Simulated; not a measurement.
# BH4 (doublet): wave-function methods side by side at distance B1–H4 along a hydrogen transfer = 1.704 Å, cc-pVTZ, part 2 of 2

Gaussian basis; cc-pVTZ, core rule «outside noble gas», up to 1 orbitals frozen. Earlier steps stand in the parts before.

### 9 CASSCF and NEVPT2, 3 electrons in 3 orbitals

File in.yaml:

```yaml
crystal:
  periodic: [false, false, false]
  atoms:
    - {symbol: B, position_ang: [-0.200976, 0.000000, 0.000000]}
    - {symbol: H, position_ang: [-0.797709, 1.033571, 0.000000]}
    - {symbol: H, position_ang: [-0.797709, -1.033571, 0.000000]}
    - {symbol: H, position_ang: [1.503024, 0.000000, 0.000000]}
    - {symbol: H, position_ang: [2.248024, 0.000000, 0.000000]}
basis:
  gaussian: {orbitals: cc-pVTZ}
magnetization: {spin_polarized: false, initial_magnetization: 1}
correlation: {method: sc_nevpt2, electrons: outside_noble_gas, active_space: {window: {electrons: 3, orbitals: 3}}}
```

Run with:

```sh
$ dft run in.yaml --threads 2 --pin off --events-out ev --progress --plain --max-ram 24576MiB --backend cuda --devices 0, --max-vram 18GiB
```

The program printed:

```text
Functional definition: HF
  name "HF"
  cite "Fock, Z. Phys. 61, 126 (1930) doi:10.1007/BF01340294"
  parent pbe
  exchange = exact_x
  correlation = 0
468 factors; integrals over basis functions are off by at most 2.0e-3 eV
mean field evaluation 1: about -730.1584 eV, gradient 9.6e0 eV
mean field evaluation 2: about -730.1570 eV, gradient 9.6e0 eV
mean field evaluation 4: about -730.9444 eV, gradient 5.8e-1 eV
mean field evaluation 8: about -730.9499 eV, gradient 1.8e-3 eV
mean field evaluation 16: about -729.9586 eV, gradient 1.7e-4 eV
mean field evaluation 32: about -729.9618 eV, gradient 5.8e-3 eV
mean field -730.94991876 eV, -26.8619140587 hartree, gradient 5.9e-6 eV, S^2 0.750000; 6 other end points of the search recorded, 0 dependent functions left out
reference -730.94991876 eV, -26.8619140587 hartree; 5, 4 occupied and 81, 82 virtual orbitals, 468 factors
state -731.46943810 eV, -26.8810060425 hartree
state -731.46943810 eV, -26.8810060425 hartree; corrected -734.37569628 eV, -26.9878090607 hartree
Total energy: -734.37569628 eV, -26.9878090607 hartree
```

It took 8.5 s on 1 × H100 (card shared with other runs) with 2 threads of AMD EPYC 7R13, shared host; peak host memory 0.77 GiB.

From the report: 9 determinants; active occupations 1.98, 1.00, 0.02.

### 10 CASSCF and MRCISD+Q, 7 electrons in 8 orbitals

in.yaml: that of step 9 with these lines changed.

```diff
@@ -11,2 +11,2 @@
 magnetization: {spin_polarized: false, initial_magnetization: 1}
-correlation: {method: sc_nevpt2, electrons: outside_noble_gas, active_space: {window: {electrons: 3, orbitals: 3}}}
+correlation: {method: fic_mrcisd_q, electrons: outside_noble_gas, active_space: {window: {electrons: 7, orbitals: 8}, shells: [{species: B, l: s, shell: 2}, {species: B, l: p, shell: 2}, {species: H, l: s, shell: 1}]}}
```

The command is unchanged.

The program printed, shortened:

```text
Functional definition: HF
  name "HF"
  cite "Fock, Z. Phys. 61, 126 (1930) doi:10.1007/BF01340294"
  parent pbe
[...]
1019 factors; integrals over basis functions are off by at most 2.2e-7 eV
[...]
mean field -730.94992234 eV, -26.8619141905 hartree, gradient 4.6e-6 eV, S^2 0.750000; 6 other end points of the search recorded, 0 dependent functions left out
reference -730.94992234 eV, -26.8619141905 hartree; 5, 4 occupied and 81, 82 virtual orbitals, 1019 factors
state -732.45491152 eV, -26.9172215228 hartree
contracted CI cycle   1: correlation 0.00000000 eV, 0.0000000000 hartree, residual 1.54e1 eV
contracted CI cycle   2: correlation -2.47040351 eV, -0.0907856546 hartree, residual 3.45e0 eV
contracted CI cycle   3: correlation -2.59489215 eV, -0.0953605275 hartree, residual 8.29e-1 eV
contracted CI cycle   4: correlation -2.60200036 eV, -0.0956217496 hartree, residual 1.90e-1 eV
contracted CI cycle   5: correlation -2.60239682 eV, -0.0956363191 hartree, residual 4.72e-2 eV
contracted CI cycle   6: correlation -2.60241950 eV, -0.0956371525 hartree, residual 1.16e-2 eV
contracted CI cycle   7: correlation -2.60242083 eV, -0.0956372016 hartree, residual 2.84e-3 eV
contracted CI cycle   8: correlation -2.60242091 eV, -0.0956372046 hartree, residual 7.36e-4 eV
state -732.45491152 eV, -26.9172215228 hartree; corrected -735.16701209 eV, -27.0168893801 hartree
Total energy: -735.16701209 eV, -27.0168893801 hartree
Checks for a lower state left out: starts, orbital_swaps
```

Run time: 7.5 s. Hardware: 1 × H100 (card shared with other runs) with 2 threads of AMD EPYC 7R13, shared host; peak host memory 0.85 GiB.

From the report: 990 determinants; active occupations 1.98, 1.98, 1.98, 1.00, 0.02, 0.02, 0.02, 0.01.

### 11 CASSCF and MRCISD+Q(relaxed), 7 electrons in 8 orbitals

in.yaml: that of step 10 with these lines changed.

```diff
@@ -11,2 +11,2 @@
 magnetization: {spin_polarized: false, initial_magnetization: 1}
-correlation: {method: fic_mrcisd_q, electrons: outside_noble_gas, active_space: {window: {electrons: 7, orbitals: 8}, shells: [{species: B, l: s, shell: 2}, {species: B, l: p, shell: 2}, {species: H, l: s, shell: 1}]}}
+correlation: {method: fic_mrcisd_q_relaxed, electrons: outside_noble_gas, active_space: {window: {electrons: 7, orbitals: 8}, shells: [{species: B, l: s, shell: 2}, {species: B, l: p, shell: 2}, {species: H, l: s, shell: 1}]}}
```

The command is unchanged.

The program printed, shortened:

```text
Functional definition: HF
  name "HF"
  cite "Fock, Z. Phys. 61, 126 (1930) doi:10.1007/BF01340294"
  parent pbe
[...]
1019 factors; integrals over basis functions are off by at most 2.2e-7 eV
[...]
mean field -730.94992234 eV, -26.8619141905 hartree, gradient 4.6e-6 eV, S^2 0.750000; 6 other end points of the search recorded, 0 dependent functions left out
reference -730.94992234 eV, -26.8619141905 hartree; 5, 4 occupied and 81, 82 virtual orbitals, 1019 factors
state -732.45491152 eV, -26.9172215228 hartree
contracted CI cycle   1: correlation -0.00000000 eV, -0.0000000000 hartree, residual 1.54e1 eV
contracted CI cycle   2: correlation -2.47040351 eV, -0.0907856546 hartree, residual 3.62e0 eV
contracted CI cycle   3: correlation -2.61229625 eV, -0.0960001163 hartree, residual 1.23e0 eV
contracted CI cycle   4: correlation -2.62873401 eV, -0.0966041930 hartree, residual 4.00e-1 eV
contracted CI cycle   5: correlation -2.63070377 eV, -0.0966765805 hartree, residual 1.52e-1 eV
contracted CI cycle   6: correlation -2.63101629 eV, -0.0966880651 hartree, residual 6.18e-2 eV
contracted CI cycle   7: correlation -2.63107335 eV, -0.0966901622 hartree, residual 2.80e-2 eV
contracted CI cycle   8: correlation -2.63108413 eV, -0.0966905583 hartree, residual 1.17e-2 eV
contracted CI cycle   9: correlation -2.63108588 eV, -0.0966906227 hartree, residual 4.52e-3 eV
contracted CI cycle  10: correlation -2.63108615 eV, -0.0966906324 hartree, residual 1.88e-3 eV
contracted CI cycle  11: correlation -2.63108619 eV, -0.0966906342 hartree, residual 8.35e-4 eV
state -732.45491152 eV, -26.9172215228 hartree; corrected -735.20019932 eV, -27.0181089885 hartree
Total energy: -735.20019932 eV, -27.0181089885 hartree
Checks for a lower state left out: starts, orbital_swaps
```

It took 8 s on 1 × H100 (card shared with other runs) with 2 threads of AMD EPYC 7R13, shared host; peak host memory 0.85 GiB.

From the report: 990 determinants; active occupations 1.98, 1.98, 1.98, 1.00, 0.02, 0.02, 0.02, 0.01.

### 12 CASSCF and NEVPT2, 7 electrons in 8 orbitals

in.yaml: that of step 11 with these lines changed.

```diff
@@ -11,2 +11,2 @@
 magnetization: {spin_polarized: false, initial_magnetization: 1}
-correlation: {method: fic_mrcisd_q_relaxed, electrons: outside_noble_gas, active_space: {window: {electrons: 7, orbitals: 8}, shells: [{species: B, l: s, shell: 2}, {species: B, l: p, shell: 2}, {species: H, l: s, shell: 1}]}}
+correlation: {method: sc_nevpt2, electrons: outside_noble_gas, active_space: {window: {electrons: 7, orbitals: 8}, shells: [{species: B, l: s, shell: 2}, {species: B, l: p, shell: 2}, {species: H, l: s, shell: 1}]}}
```

Run with:

```sh
$ dft run in.yaml --threads 1 --pin off --events-out ev --progress --plain --max-ram 4096MiB --backend cpu
```

The program printed:

```text
Functional definition: HF
  name "HF"
  cite "Fock, Z. Phys. 61, 126 (1930) doi:10.1007/BF01340294"
  parent pbe
  exchange = exact_x
  correlation = 0
1019 factors; integrals over basis functions are off by at most 2.2e-7 eV
mean field evaluation 1: about -730.1582 eV, gradient 9.6e0 eV
mean field evaluation 2: about -730.1569 eV, gradient 9.6e0 eV
mean field evaluation 4: about -730.9444 eV, gradient 5.8e-1 eV
mean field evaluation 8: about -730.9499 eV, gradient 1.7e-3 eV
mean field evaluation 16: about -729.9586 eV, gradient 3.2e-4 eV
mean field evaluation 32: about -729.9616 eV, gradient 5.8e-3 eV
mean field -730.94992234 eV, -26.8619141905 hartree, gradient 4.6e-6 eV, S^2 0.750000; 6 other end points of the search recorded, 0 dependent functions left out
reference -730.94992234 eV, -26.8619141905 hartree; 5, 4 occupied and 81, 82 virtual orbitals, 1019 factors
state -732.45491152 eV, -26.9172215228 hartree
state -732.45491152 eV, -26.9172215228 hartree; corrected -734.48207425 eV, -26.9917183788 hartree
Total energy: -734.48207425 eV, -26.9917183788 hartree
Checks for a lower state left out: starts, orbital_swaps
```

Wall time 4.5 s (1 thread of AMD EPYC 7R13, shared host).

From the report: 990 determinants; active occupations 1.98, 1.98, 1.98, 1.00, 0.02, 0.02, 0.02, 0.01.

### 13 Natural occupations

Natural occupations of the CASSCF valence state about the gap (report; correlated orbitals 1 to 8): 1.978, 1.978, 1.976, 1.001, 0.023, 0.017, 0.017, 0.009. The count of effectively unpaired electrons, Σ n²(2 − n)², is 1.01; a single determinant of this spin has 1.

### 14 Misses and costs

The yardstick is UCCSDT(Q), where the cluster series has nearly closed. Rows without a time come out of other runs: HF, MP2 and CCSD of CCSD(T), CCSDT of CCSDT(Q), CASSCF and MRCISD of the multireference runs.

Differences are taken before rounding.

| method | energy from the lowest RHF (meV) | from UCCSDT(Q) (meV) | time |
| --- | --- | --- | --- |
| RHF | 0.0 | +4233.2 |  |
| UHF | -114.6 | +4118.7 |  |
| RMP2 | -3412.5 | +820.8 |  |
| UMP2 | -3414.6 | +818.6 |  |
| RCCSD | -4138.6 | +94.7 |  |
| UCCSD | -4140.0 | +93.3 |  |
| RCCSD(T) | -4215.9 | +17.3 | 3.6 s |
| UCCSD(T) | -4215.7 | +17.6 | 3.2 s |
| BCCD(T) | -4215.8 | +17.5 | 3.6 s (GPU) |
| RCCSDT | -4231.5 | +1.7 |  |
| UCCSDT | -4231.8 | +1.5 |  |
| RCCSDT(Q) | -4232.9 | +0.3 | 7.5 s (GPU) |
| UCCSDT(Q) | -4233.2 | 0 | 8 s (GPU) |
| CASSCF pair | -519.5 | +3713.7 |  |
| NEVPT2 pair | -3425.8 | +807.5 | 8.5 s (GPU) |
| MRCISD pair | -4017.7 | +215.6 |  |
| MRCISD+Q pair | -4227.9 | +5.3 | 8 s (GPU) |
| CASSCF valence | -1505.0 | +2728.2 |  |
| NEVPT2 valence | -3532.2 | +701.1 | 4.5 s |
| MRCISD valence | -4107.4 | +125.8 |  |
| MRCISD+Q valence | -4217.1 | +16.1 | 7.5 s (GPU) |
| MRCISD+Q(relaxed) valence | -4250.3 | -17.0 | 8 s (GPU) |

Some runs used a GPU and others CPU threads alone; cost is compared among the GPU runs only.

Among the levels timed on like hardware and quicker than the yardstick, those that no quicker one beats, quickest first: BCCD(T) (3.6 s, +17.5 meV); RCCSDT(Q) (7.5 s, +0.3 meV).

### 15 Summary of results

What follows sums up all 2 parts.

| quantity | value |
| --- | --- |
| UCCSDT(Q) below the RHF energy | -4.2332 eV |
| RMP2 from UCCSDT(Q) | +820.8 meV |
| UMP2 from UCCSDT(Q) | +818.6 meV |
| RCCSD from UCCSDT(Q) | +94.7 meV |
| RCCSD(T) from UCCSDT(Q) | +17.3 meV |
| UCCSD(T) from UCCSDT(Q) | +17.6 meV |
| RCCSDT(Q) from UCCSDT(Q) | +0.3 meV |
| NEVPT2 pair from UCCSDT(Q) | +807.5 meV |
| MRCISD+Q pair from UCCSDT(Q) | +5.3 meV |
| NEVPT2 valence from UCCSDT(Q) | +701.1 meV |
| levels within 1 kcal/mol (43 meV) | RCCSD(T), UCCSD(T), BCCD(T), RCCSDT, UCCSDT, RCCSDT(Q), MRCISD+Q pair, MRCISD+Q valence, MRCISD+Q(relaxed) valence |
| T1 diagnostic | 0.021 |
| effectively unpaired electrons | 1.01 |

In words: RCCSD(T) misses by +17.3 meV, 0.4 % of the correlation energy. One determinant dominates. Of the multireference levels listed MRCISD+Q pair comes nearest in total energy (+5.3 meV), which doesn't show that its space is the better one. These misses are within one basis, not against nature; the frozen cores of restricted and unrestricted runs differ, which can shift their rows.

For cost: RCCSDT(Q) gets within 0.3 meV in 7.5 s, where UCCSDT(Q) took 8 s; the quickest level in the cost chart, BCCD(T), takes 3.6 s and misses by 17.5 meV.
